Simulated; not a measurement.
# (H2Al-mu-PH2)2 (Al2P2H8): trial inputs and their diagnosis

Aim: try 2 inputs for (H2Al-mu-PH2)2 (Al2P2H8) as typed, read how each ends, and find what has to change.

The runs use an electronic-structure code, Gaussian basis; the settings change from run to run.

### Step 1. The relaxed structure

An earlier PBE0-D4/def2-SVP relaxation fixed the geometry.

12 atoms, charge 0, spin multiplicity 1.

Atoms are counted from 1 here; the program's logs count them from 0.

Bond lengths: Al1–H2 1.591 Å, Al1–H3 1.591 Å, Al1–P4 2.455 Å, Al1–P8 2.455 Å, P4–Al5 2.455 Å, P4–H9 1.416 Å, P4–H10 1.416 Å, Al5–H6 1.591 Å, Al5–H7 1.591 Å, Al5–P8 2.455 Å, P8–H11 1.416 Å, P8–H12 1.416 Å. Angles: H2–Al1–H3 125.5°, H2–Al1–P4 109.8°, H2–Al1–P8 109.8°, H3–Al1–P4 109.9°, H3–Al1–P8 109.9°, P4–Al1–P8 84.2°, Al1–P4–Al5 95.8°, Al1–P4–H9 115.4°, Al1–P4–H10 115.3°, Al5–P4–H9 115.5°, Al5–P4–H10 115.2°, H9–P4–H10 100.7°, P4–Al5–H6 109.8°, P4–Al5–H7 110.0°, P4–Al5–P8 84.2°, H6–Al5–H7 125.5°, H6–Al5–P8 109.7°, H7–Al5–P8 110.0° and more.

### Step 2. Input 1

in.yaml reads:

```yaml
crystal:
  periodic: [false, false, false]
  atoms:
    - {symbol: Al, position_ang: [-1.678384, -0.172189, -0.662985]}
    - {symbol: H, position_ang: [-2.644919, 1.024784, -0.507431]}
    - {symbol: H, position_ang: [-2.086259, -1.553354, -1.362963]}
    - {symbol: P, position_ang: [-0.479802, -0.555910, 1.472349]}
    - {symbol: Al, position_ang: [1.704488, 0.176825, 0.685971]}
    - {symbol: H, position_ang: [2.656684, -1.091931, 0.585259]}
    - {symbol: H, position_ang: [2.016377, 1.557226, 1.426001]}
    - {symbol: P, position_ang: [0.568590, 0.597979, -1.450448]}
    - {symbol: H, position_ang: [-1.073824, 0.105758, 2.566085]}
    - {symbol: H, position_ang: [-0.586329, -1.902790, 1.912045]}
    - {symbol: H, position_ang: [0.558336, 1.949766, -1.973210]}
    - {symbol: H, position_ang: [1.043506, -0.142214, -2.578801]}
basis:
  gaussian: {orbitals: 6-31G, final_grid: {core_spheres: 1, valence_spheres: 1, degree: 3}}
hamiltonian: {xc: {name: wB97M-V}}
scf: {omitted_lower_state_checks: [starts]}
output: {forces: true}
```

Command:

```sh
dft run in.yaml --threads 4 --pin off --events-out ev --progress --plain --max-ram 3916MiB
```

What it wrote:

```text
Functional definition: wB97M-V
  name "wB97M-V"
  cite "Mardirossian & Head-Gordon, J. Chem. Phys. 144, 214110 (2016) doi:10.1063/1.4952647"
  cite "Becke, J. Chem. Phys. 107, 8554 (1997) doi:10.1063/1.475007"
  cite "Vydrov & Van Voorhis, J. Chem. Phys. 133, 244103 (2010) doi:10.1063/1.3521275"
  # Of w^i u^j: cxij and so on, Table III.
  parameter omega = 0.3/bohr
  parameter cx = 0.15
  parameter cx01 = 1.007
  parameter cx10 = 0.259
  parameter css00 = 0.443
  parameter css04 = -1.437
  parameter css10 = -4.535
  parameter css20 = -3.390
  parameter css43 = 4.278
  parameter cos00 = 1.000
  parameter cos10 = 1.358
  parameter cos20 = 2.924
  parameter cos21 = -8.812
  parameter cos60 = -1.390
  parameter cos61 = 9.142
  parameter b = 6.0
  parameter c = 0.01
  gx(w, u) = 1 - cx + cx01*u + cx10*w
  gss(w, u) = css00 + css04*u^4 + css10*w + css20*w^2 + css43*w^4*u^3
  gos(w, u) = cos00 + cos10*w + (cos20 + cos21*u)*w^2 + (cos60 + cos61*u)*w^6
  exchange = spin_sum(e_x_unif_sr(omega)*gx(b97_w, b97_u_x)) + cx*exact_x_sr(omega) + exact_x_lr(omega)
  correlation = spin_sum(e_c_pw_mod_same_spin*gss(b97_w, b97_u_same))
      + integral(e_c_pw_mod_opposite_spin*gos(b97_w_opposite, b97_u_opposite)) + vv10(b, c)
these checks for a lower state are left out or cut short: starts
812 factors; integrals over basis functions are off by at most 2.5e-4 eV
350 factors; integrals over basis functions are off by at most 4.4e-6 eV
mean field evaluation 1: about -31894.8355 eV, gradient 1.2e1 eV
mean field evaluation 2: about -31895.5364 eV, gradient 3.0e0 eV
mean field evaluation 4: about -31895.5834 eV, gradient 3.1e-1 eV
mean field evaluation 8: about -31872.4233 eV, gradient 2.4e-1 eV
mean field -31872.42362316 eV, -1171.2899642464 hartree, gradient 6.0e-5 eV, S^2 0.000000; 0 other end points of the search recorded, 0 dependent functions left out
the calculation of the forces begins
reference -31872.42395345 eV, -1171.2899763845 hartree; 32, 32 occupied and 36, 36 virtual orbitals, 812 factors
Total energy: -31872.42395345 eV, -1171.2899763845 hartree
Atom 0 at    -1.678384    -0.172189    -0.662985 Å, force    -1.579910    -0.565079    -0.876430 eV/Å
Atom 1 at    -2.644919     1.024784    -0.507431 Å, force     0.576663     1.141249     0.577130 eV/Å
Atom 2 at    -2.086259    -1.553354    -1.362963 Å, force     0.818998    -0.613106     0.071282 eV/Å
Atom 3 at    -0.479802    -0.555910     1.472349 Å, force    -0.855481    -1.178218     1.800762 eV/Å
Atom 4 at     1.704488     0.176825     0.685971 Å, force     2.078145     0.461148     1.235573 eV/Å
Atom 5 at     2.656684    -1.091931     0.585259 Å, force    -0.590523    -0.541343    -0.623471 eV/Å
Atom 6 at     2.016377     1.557226     1.426001 Å, force    -0.818993     0.355033    -0.431711 eV/Å
Atom 7 at     0.568590     0.597979    -1.450448 Å, force     0.602983     1.134671    -2.256731 eV/Å
Atom 8 at    -1.073824     0.105758     2.566085 Å, force     0.032741     0.248420    -0.218455 eV/Å
Atom 9 at    -0.586329    -1.902790     1.912045 Å, force     0.130731     0.277246    -0.449322 eV/Å
Atom 10 at     0.558336     1.949766    -1.973210 Å, force    -0.124170    -0.850207     0.522264 eV/Å
Atom 11 at     1.043506    -0.142214    -2.578801 Å, force    -0.271183     0.130186     0.649108 eV/Å
Dipole moment:    -0.054802    -0.001174    -0.033029 e Å
Checks for a lower state left out: starts
```

Run time: 4.4 s. Hardware: 4 threads of Arm Neoverse V2, shared host.

Diagnosis: It ended without an error, which proves nothing about the input. The integration grid is far too coarse. Its coordinates are also moved off the relaxed structure (shortest distance 1.41 Å, against 1.42 Å), and have to be restored too. Its energy carries the error of the grid. To mend it, drop final_grid and take the default grid.

### Step 3. Input 2

in.yaml reads:

```yaml
crystal:
  periodic: [false, false, false]
  atoms:
    - {symbol: Al, position_ang: [-1.685085, -0.165776, -0.671185]}
    - {symbol: H, position_ang: [-2.651022, 1.090367, -0.527759]}
    - {symbol: H, position_ang: [-2.068137, -1.552287, -1.351088]}
    - {symbol: P, position_ang: [-0.522935, -0.569731, 1.453512]}
    - {symbol: Al, position_ang: [1.684209, 0.169752, 0.672504]}
    - {symbol: H, position_ang: [2.652550, -1.084572, 0.528927]}
    - {symbol: H, position_ang: [2.064768, 1.556655, 1.352966]}
    - {symbol: P, position_ang: [0.523111, 0.568821, -1.453732]}
    - {symbol: H, position_ang: [-1.039519, 0.130344, 2.570898]}
    - {symbol: H, position_ang: [-0.579432, -1.902045, 1.930124]}
    - {symbol: H, position_ang: [0.582257, 1.897913, -1.939021]}
    - {symbol: H, position_ang: [1.039225, -0.139430, -2.566146]}
basis:
  gaussian: {orbitals: STO-3G}
total_charge: -1
magnetization: {spin_polarized: true, initial_magnetization: 1}
hamiltonian: {xc: {name: wB97M-V}, dispersion: d4}
scf: {omitted_lower_state_checks: [starts]}
output: {forces: true}
```

Launched as before.

What it wrote:

```text
Error: invalid value for `hamiltonian.dispersion`: no damping is tabulated for this functional; type it, or the functional that lends it
```

It took 0.05 s on 4 threads of Arm Neoverse V2, shared host.

**Diagnosis.** The program refused the input. The dispersion term doesn't go with the functional. It also asks for charge -1 and multiplicity 2, another species or state than the molecule above. To mend it, leave the dispersion key out, since this functional holds its own nonlocal correlation, and set charge and spin to those of the species named.

### Step 4. Summary

| input | level | ended | cause | time |
| --- | --- | --- | --- | --- |
| 1 | wB97M-V/6-31G | converged | the integration grid is far too coarse | 4.4 s |
| 2 | wB97M-V/STO-3G | refused | the dispersion term doesn't go with the functional | 0.05 s |

1 converged, 1 refused. A refusal costs next to no computing time. The dangerous case is the input that converges on a wrong geometry, charge, spin, basis or grid: often only a look at the input shows it.
